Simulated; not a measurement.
# CH₂P+ (singlet): correlated methods under varied settings

What do other methods, bases and active spaces give for CH₂P+ (singlet) at this geometry, and how long do they take?

Method: the settings change from run to run; program: unnamed code, Gaussian basis.

## (1) The geometry

The geometry is a PBE0/def2-TZVP stationary point (not a proven minimum) of the parent state, kept for this charge and spin.

4 atoms, charge 1, spin multiplicity 1.

Atoms are counted from 1 here; the program's logs count them from 0.

Bond lengths: C1–P2 1.620 Å, C1–H3 1.081 Å, P2–H4 1.434 Å. Angles: P2–C1–H3 141.3°, C1–P2–H4 98.5°.

## (2) BCCD on RHF/cc-pVDZ

The input, in.yaml:

```yaml
crystal:
  periodic: [false, false, false]
  atoms:
    - {symbol: C, position_ang: [0.000000, -0.177404, 1.123366]}
    - {symbol: P, position_ang: [0.000000, 0.098678, -0.472892]}
    - {symbol: H, position_ang: [0.000000, 0.343946, 2.069789]}
    - {symbol: H, position_ang: [0.000000, -1.262340, -0.924064]}
basis:
  gaussian: {orbitals: cc-pVDZ}
total_charge: 1
magnetization: {spin_polarized: false}
correlation: {method: bccd, electrons: valence, diis_vectors: 4}
scf: {omitted_lower_state_checks: [cluster_reference]}
output: {forces: true}
```

The run is started by

```
$ dft run in.yaml --threads 1 --pin off --events-out ev --progress --plain --max-ram 2393MiB
```

Standard output:

```text
Functional definition: HF
  name "HF"
  cite "Fock, Z. Phys. 61, 126 (1930) doi:10.1007/BF01340294"
  parent pbe
  exchange = exact_x
  correlation = 0
these checks for a lower state are left out or cut short: cluster_reference
412 factors; integrals over basis functions are off by at most 1.3e-3 eV
mean field evaluation 1: about -10319.9845 eV, gradient 2.6e1 eV
mean field evaluation 2: about -10319.9900 eV, gradient 2.6e1 eV
mean field evaluation 4: about -10322.3431 eV, gradient 3.0e0 eV
mean field evaluation 8: about -10322.5161 eV, gradient 1.1e-1 eV
mean field evaluation 16: about -10320.5012 eV, gradient 1.1e1 eV
mean field -10322.51610913 eV, -379.3454701579 hartree, gradient 1.7e-6 eV, S^2 0.000000; 1 other end points of the search recorded, 0 dependent functions left out; unrestricted orbitals would lower it
6 core orbitals not correlated: weight in the atoms' cores, before any rotation towards them, 1.000 or more for the frozen orbitals, at most 0.000 for the correlated occupied ones
reference -10322.51610913 eV, -379.3454701579 hartree; 5, 5 occupied and 31, 31 virtual orbitals, 412 factors
second order -6.33424565 eV of doubles, -0.00000000 eV of singles
cycle   1  -6.76591761 eV  change   -4.3e-1 eV  update   1.3e-1
cycle   2  -7.12455875 eV  change   -3.6e-1 eV  update   5.5e-2
cycle   3  -7.26629309 eV  change   -1.4e-1 eV  update   4.7e-2
cycle   4  -7.27847734 eV  change   -1.2e-2 eV  update   2.4e-2
cycle   5  -7.22913454 eV  change    4.9e-2 eV  update   1.2e-2
cycle   6  -7.23286734 eV  change   -3.7e-3 eV  update   3.7e-3
cycle   7  -7.22699094 eV  change    5.9e-3 eV  update   1.4e-3
cycle   8  -7.22944518 eV  change   -2.5e-3 eV  update   5.5e-4
cycle   9  -7.22883565 eV  change    6.1e-4 eV  update   3.1e-4
cycle  10  -7.22875579 eV  change    8.0e-5 eV  update   1.5e-4
cycle  11  -7.22889996 eV  change   -1.4e-4 eV  update   6.7e-5
cycle  12  -7.22891891 eV  change   -1.9e-5 eV  update   2.1e-5
cycle  13  -7.22893112 eV  change   -1.2e-5 eV  update   1.0e-5
cycle  14  -7.22892812 eV  change    3.0e-6 eV  update   4.3e-6
cycle  15  -7.22892874 eV  change   -6.2e-7 eV  update   2.3e-6
cycle  16  -7.22892715 eV  change    1.6e-6 eV  update   1.4e-6
WARN: the results are in doubt because among natural orbitals full CI differs from the method by -0.139 eV
the calculation of the forces begins
Total energy: -10329.74503629 eV, -379.6111283308 hartree
Atom 0 at     0.000000    -0.177404     1.123366 Å, force     0.000000     1.568345    -1.445657 eV/Å
Atom 1 at     0.000000     0.098678    -0.472892 Å, force    -0.000000    -1.059895     0.511419 eV/Å
Atom 2 at     0.000000     0.343946     2.069789 Å, force     0.000000    -0.519196     1.276786 eV/Å
Atom 3 at     0.000000    -1.262340    -0.924064 Å, force    -0.000000     0.010746    -0.342549 eV/Å
Dipole moment:    -0.000000    -0.088135     0.086591 e Å
In doubt: among natural orbitals full CI differs from the method by -0.139 eV
Checks for a lower state left out: cluster_reference
```

It took 1.1 s on 1 thread of Arm Neoverse V1, shared host.

From the report: correlation -7.2289 eV; largest double amplitude 0.14. The program marks this result as in doubt; its last lines say why.

## (3) CISD/STO-3G

The input, in.yaml:

```yaml
crystal:
  periodic: [false, false, false]
  atoms:
    - {symbol: C, position_ang: [0.000000, -0.177404, 1.123366]}
    - {symbol: P, position_ang: [0.000000, 0.098678, -0.472892]}
    - {symbol: H, position_ang: [0.000000, 0.343946, 2.069789]}
    - {symbol: H, position_ang: [0.000000, -1.262340, -0.924064]}
basis:
  gaussian: {orbitals: STO-3G}
total_charge: 1
correlation: {active_space: {ras: {orbitals: [5, 0, 5], electrons: 10, max_holes: 2, max_particles: 2}, fixed_orbitals: true}}
output: {forces: true}
```

Same command.

Standard output:

```text
Functional definition: HF
  name "HF"
  cite "Fock, Z. Phys. 61, 126 (1930) doi:10.1007/BF01340294"
  parent pbe
  exchange = exact_x
  correlation = 0
184 factors; integrals over basis functions are off by at most 2.8e-5 eV
mean field evaluation 1: about -10206.3794 eV, gradient 8.8e0 eV
mean field evaluation 2: about -10206.3921 eV, gradient 8.8e0 eV
mean field evaluation 4: about -10206.8809 eV, gradient 2.2e0 eV
mean field evaluation 8: about -10206.9988 eV, gradient 3.4e-4 eV
mean field evaluation 16: about -10199.4340 eV, gradient 1.6e1 eV
mean field evaluation 32: about -10202.3590 eV, gradient 3.0e1 eV
mean field -10206.99851781 eV, -375.1002769774 hartree, gradient 8.4e-6 eV, S^2 0.000000; 2 other end points of the search recorded, 0 dependent functions left out
reference -10206.99851781 eV, -375.1002769774 hartree; 11, 11 occupied and 5, 5 virtual orbitals, 184 factors
state -10211.16499153 eV, -375.2533920626 hartree
the calculation of the forces begins
Total energy: -10211.16499153 eV, -375.2533920626 hartree
Atom 0 at     0.000000    -0.177404     1.123366 Å, force     0.000000     1.099936    -2.523459 eV/Å
Atom 1 at     0.000000     0.098678    -0.472892 Å, force     0.000000    -1.507069     0.990427 eV/Å
Atom 2 at     0.000000     0.343946     2.069789 Å, force    -0.000000     0.047551     1.932564 eV/Å
Atom 3 at     0.000000    -1.262340    -0.924064 Å, force    -0.000000     0.359583    -0.399532 eV/Å
Dipole moment:    -0.000000    -0.108539     0.080479 e Å
```

Run time: 0.15 s. Hardware: 1 thread of Arm Neoverse V1, shared host.

From the report: 492 determinants.

## (4) CCSD/def2-mTZVP

The input, in.yaml:

```yaml
crystal:
  periodic: [false, false, false]
  atoms:
    - {symbol: C, position_ang: [0.000000, -0.177404, 1.123366]}
    - {symbol: P, position_ang: [0.000000, 0.098678, -0.472892]}
    - {symbol: H, position_ang: [0.000000, 0.343946, 2.069789]}
    - {symbol: H, position_ang: [0.000000, -1.262340, -0.924064]}
basis:
  gaussian: {orbitals: def2-mTZVP}
total_charge: 1
magnetization: {spin_polarized: false}
hamiltonian: {xc: {name: r2SCAN}}
correlation: {method: ccsd, electrons: all, diis_vectors: 12}
scf: {lower_state_search: off}
```

Launched as before.

Standard output:

```text
Functional definition: r2SCAN
  name "r2SCAN"
  cite "Furness, Kaplan, Ning, Perdew & Sun, J. Phys. Chem. Lett. 11, 8208 (2020) doi:10.1021/acs.jpclett.0c02405"
  cite "Furness, Kaplan, Ning, Perdew & Sun, J. Phys. Chem. Lett. 11, 9248 (2020) doi:10.1021/acs.jpclett.0c03077"
  parent r2scan
  parameter k0 = 0.174
  parameter k1 = 0.065
  parameter a1 = 4.9479
  exchange = r2scan_x(k0 = k0, k1 = k1, a1 = a1)
  correlation = r2scan_c
these checks for a lower state are left out or cut short: stability, starts, cluster_reference, orbital_swaps, neighbouring_geometries, increment
422 factors; integrals over basis functions are off by at most 1.3e-3 eV
mean field evaluation 1: about -10325.0779 eV, gradient 8.7e1 eV
mean field evaluation 2: about -10325.0753 eV, gradient 8.7e1 eV
mean field evaluation 4: about -10343.4409 eV, gradient 2.0e1 eV
mean field evaluation 8: about -10344.9449 eV, gradient 3.5e-1 eV
mean field evaluation 16: about -10344.9450 eV, gradient 2.2e-5 eV
mean field -10344.94495358 eV, -380.1697149886 hartree, gradient 6.7e-6 eV, S^2 0.000000; 0 other end points of the search recorded, 0 dependent functions left out
reference -10322.03270254 eV, -379.3277052932 hartree; 11, 11 occupied and 36, 36 virtual orbitals, 422 factors
second order -8.60571357 eV of doubles, -0.38757650 eV of singles
cycle   1  -8.24930055 eV  change    7.3e-1 eV  update   1.6e-1
cycle   2  -8.74852497 eV  change   -5.0e-1 eV  update   7.9e-2
cycle   3  -8.89186786 eV  change   -1.4e-1 eV  update   2.2e-2
cycle   4  -8.90545643 eV  change   -1.4e-2 eV  update   9.9e-3
cycle   5  -8.91171355 eV  change   -6.3e-3 eV  update   4.7e-3
cycle   6  -8.90962558 eV  change    2.1e-3 eV  update   2.1e-3
cycle   7  -8.90839291 eV  change    1.2e-3 eV  update   7.8e-4
cycle   8  -8.90846668 eV  change   -7.4e-5 eV  update   2.9e-4
cycle   9  -8.90822402 eV  change    2.4e-4 eV  update   1.0e-4
cycle  10  -8.90815753 eV  change    6.6e-5 eV  update   3.0e-5
cycle  11  -8.90817566 eV  change   -1.8e-5 eV  update   1.0e-5
Total energy: -10330.94087820 eV, -379.6550747104 hartree
Checks for a lower state left out: stability, starts, cluster_reference, orbital_swaps, neighbouring_geometries, increment
```

It took 1.4 s on 1 thread of Arm Neoverse V1, shared host.

From the report: correlation -8.9082 eV; T1 0.007; largest double amplitude 0.14. The orbitals are Kohn-Sham ones, so correlation energy and T1 don't compare with those on Hartree-Fock orbitals.

## (5) NEVPT2(4,2)/def2-SVP

The input, in.yaml:

```yaml
crystal:
  periodic: [false, false, false]
  atoms:
    - {symbol: C, position_ang: [0.000000, -0.177404, 1.123366]}
    - {symbol: P, position_ang: [0.000000, 0.098678, -0.472892]}
    - {symbol: H, position_ang: [0.000000, 0.343946, 2.069789]}
    - {symbol: H, position_ang: [0.000000, -1.262340, -0.924064]}
basis:
  gaussian: {orbitals: def2-SVP}
total_charge: 1
correlation: {method: sc_nevpt2, electrons: outside_noble_gas, active_space: {window: {electrons: 4, orbitals: 2}}}
```

The command is unchanged.

Standard output:

```text
Functional definition: HF
  name "HF"
  cite "Fock, Z. Phys. 61, 126 (1930) doi:10.1007/BF01340294"
  parent pbe
  exchange = exact_x
  correlation = 0
410 factors; integrals over basis functions are off by at most 1.1e-3 eV
mean field evaluation 1: about -10315.8567 eV, gradient 2.7e1 eV
mean field evaluation 2: about -10315.8587 eV, gradient 2.7e1 eV
mean field evaluation 4: about -10318.4041 eV, gradient 3.0e0 eV
mean field evaluation 8: about -10318.5875 eV, gradient 1.1e-1 eV
mean field evaluation 16: about -10316.6883 eV, gradient 1.1e1 eV
mean field -10318.58759713 eV, -379.2011000047 hartree, gradient 2.0e-6 eV, S^2 0.000000; 1 other end points of the search recorded, 0 dependent functions left out; unrestricted orbitals would lower it
reference -10318.58759713 eV, -379.2011000047 hartree; 11, 11 occupied and 31, 31 virtual orbitals, 410 factors
state -10318.58759713 eV, -379.2011000047 hartree
state -10318.58759713 eV, -379.2011000047 hartree; corrected -10324.48284066 eV, -379.4177462086 hartree
WARN: 2 active orbitals are nearly empty or full. The corrections depend on them more than the energy does, and are more stable in an active space without them
Total energy: -10324.48284066 eV, -379.4177462086 hartree
```

Run time: 0.39 s. Hardware: 1 thread of Arm Neoverse V1, shared host.

From the report: 1 determinant; active occupations 2.00, 2.00. The report marks this result as in doubt.

## (6) NEVPT2(4,3)/cc-pVDZ

in.yaml, as its differences from that of step 5:

```diff
@@ -8,4 +8,4 @@
 basis:
-  gaussian: {orbitals: def2-SVP}
+  gaussian: {orbitals: cc-pVDZ}
 total_charge: 1
-correlation: {method: sc_nevpt2, electrons: outside_noble_gas, active_space: {window: {electrons: 4, orbitals: 2}}}
+correlation: {method: sc_nevpt2, electrons: outside_noble_gas, active_space: {window: {electrons: 4, orbitals: 3}}}
```

Launched as before.

Standard output:

```text
Functional definition: HF
  name "HF"
  cite "Fock, Z. Phys. 61, 126 (1930) doi:10.1007/BF01340294"
  parent pbe
  exchange = exact_x
  correlation = 0
412 factors; integrals over basis functions are off by at most 1.3e-3 eV
mean field evaluation 1: about -10319.9845 eV, gradient 2.6e1 eV
mean field evaluation 2: about -10319.9900 eV, gradient 2.6e1 eV
mean field evaluation 4: about -10322.3431 eV, gradient 3.0e0 eV
mean field evaluation 8: about -10322.5161 eV, gradient 1.1e-1 eV
mean field evaluation 16: about -10320.5012 eV, gradient 1.1e1 eV
mean field -10322.51610913 eV, -379.3454701579 hartree, gradient 1.7e-6 eV, S^2 0.000000; 1 other end points of the search recorded, 0 dependent functions left out; unrestricted orbitals would lower it
reference -10322.51610913 eV, -379.3454701579 hartree; 11, 11 occupied and 31, 31 virtual orbitals, 412 factors
state -10323.39403708 eV, -379.3777334147 hartree
state -10323.39403708 eV, -379.3777334147 hartree; corrected -10328.84148349 eV, -379.5779233780 hartree
Total energy: -10328.84148349 eV, -379.5779233780 hartree
```

It took 1.1 s on 1 thread of Arm Neoverse V1, shared host.

From the report: 9 determinants; active occupations 2.00, 1.87, 0.13.

## (7) CCSD(T) on UHF/cc-pVDZ

in.yaml, as its differences from that of step 6:

```diff
@@ -8,4 +8,6 @@
 basis:
-  gaussian: {orbitals: cc-pVDZ}
+  gaussian: {orbitals: cc-pVDZ, point_charges: [{charge: 0.50, position_ang: [3.042, 0.747, -0.320]}]}
 total_charge: 1
-correlation: {method: sc_nevpt2, electrons: outside_noble_gas, active_space: {window: {electrons: 4, orbitals: 3}}}
+magnetization: {spin_polarized: true, initial_magnetization: 0}
+hamiltonian: {pseudopotentials: {relativity: scalar}}
+correlation: {method: ccsd_t, electrons: outside_noble_gas}
```

Launched as before.

Standard output:

```text
Functional definition: HF
  name "HF"
  cite "Fock, Z. Phys. 61, 126 (1930) doi:10.1007/BF01340294"
  parent pbe
  exchange = exact_x
  correlation = 0
412 factors; integrals over basis functions are off by at most 1.3e-3 eV
mean field evaluation 1: about -10338.5482 eV, gradient 1.7e1 eV
mean field evaluation 2: about -10338.5538 eV, gradient 1.7e1 eV
mean field evaluation 4: about -10340.6037 eV, gradient 2.1e0 eV
mean field evaluation 8: about -10340.7565 eV, gradient 2.4e-1 eV
mean field evaluation 16: about -10340.8438 eV, gradient 7.6e-1 eV
mean field evaluation 32: about -10340.9438 eV, gradient 2.4e0 eV
mean field evaluation 64: about -10340.8559 eV, gradient 2.3e0 eV
mean field evaluation 96: about -10340.7504 eV, gradient 2.0e0 eV
mean field evaluation 128: about -10340.1925 eV, gradient 1.3e-1 eV
mean field evaluation 160: about -10339.8106 eV, gradient 3.3e0 eV
mean field evaluation 192: about -10339.7556 eV, gradient 2.5e0 eV
mean field evaluation 224: about -10340.9957 eV, gradient 4.3e-3 eV
mean field evaluation 256: about -10333.1905 eV, gradient 1.0e1 eV
mean field evaluation 288: about -10337.2618 eV, gradient 1.2e1 eV
mean field evaluation 320: about -10339.1233 eV, gradient 4.1e0 eV
mean field evaluation 352: about -10340.1911 eV, gradient 3.7e-1 eV
mean field evaluation 384: about -10340.1944 eV, gradient 6.0e-3 eV
mean field -10341.07828824 eV, -380.0276176582 hartree, gradient 3.5e-6 eV, S^2 1.006096; 13 other end points of the search recorded, 0 dependent functions left out
determinant -10341.07828824 eV, -380.0276176582 hartree, with singles and doubles -10347.90707363 eV, -380.2785708925 hartree
determinant -10340.99571780 eV, -380.0245832507 hartree, with singles and doubles -10347.93826906 eV, -380.2797173033 hartree
determinant -10340.75868054 eV, -380.0158722919 hartree, with singles and doubles -10348.04271319 eV, -380.2835555545 hartree
determinant -10340.19437217 eV, -379.9951343416 hartree, with singles and doubles -10346.11187264 eV, -380.2125984730 hartree
determinant -10341.07828824 eV, -380.0276176582 hartree, with singles and doubles -10347.95068769 eV, -380.2801736797 hartree
determinant -10340.99571780 eV, -380.0245832507 hartree, with singles and doubles -10348.03779283 eV, -380.2833747345 hartree
determinant -10340.75868054 eV, -380.0158722919 hartree, with singles and doubles -10348.04261187 eV, -380.2835518311 hartree
6 core orbitals not correlated: weight in the atoms' cores, before any rotation towards them, 1.000 or more for the frozen orbitals, at most 0.000 for the correlated occupied ones
reference -10340.75868054 eV, -380.0158722919 hartree; 5, 5 occupied and 31, 31 virtual orbitals, 412 factors
second order -6.34871836 eV of doubles, -0.00000000 eV of singles
cycle   1  -7.28392923 eV  change    2.1e-6 eV  update   1.2e-6
perturbative correction -0.43183196 eV, -0.0158695318 hartree
Total energy: -10348.47444173 eV, -380.2994212857 hartree
Relativity: scalar
```

Wall time 4.1 s (1 thread of Arm Neoverse V1, shared host).

From the report: ⟨S²⟩ of the determinant 0.000 (pure singlet: 0.00); correlation -7.7158 eV; T1 0.054; largest double amplitude 0.15.

## (8) The runs in one table

 † marks a result that the program doubts.

```tsv
level	correlated	functions	energy (eV)	time
BCCD on RHF/cc-pVDZ †	valence	42	-10329.7450	1.1 s
CISD/STO-3G	valence	16	-10211.1650	0.15 s
CCSD/def2-mTZVP (on r2SCAN orbitals)	all	47	-10330.9409	1.4 s
NEVPT2(4,2)/def2-SVP †	outside noble gas	42	-10324.4828	0.39 s
NEVPT2(4,3)/cc-pVDZ	outside noble gas	42	-10328.8415	1.1 s
CCSD(T) on UHF/cc-pVDZ (beside a point charge, relativity set)	outside noble gas	42	-10348.4744	4.1 s
```

## (9) Outcome

| quantity | value |
| --- | --- |
| runs | 6 |
| quickest | CISD/STO-3G, 0.15 s |
| slowest | CCSD(T) on UHF/cc-pVDZ (beside a point charge, relativity set), 4.1 s |

In words: Total energies in different bases or with other cores can't be set against each other. CCSD(T) on UHF/cc-pVDZ (beside a point charge, relativity set) took 27 times as long as CISD/STO-3G.
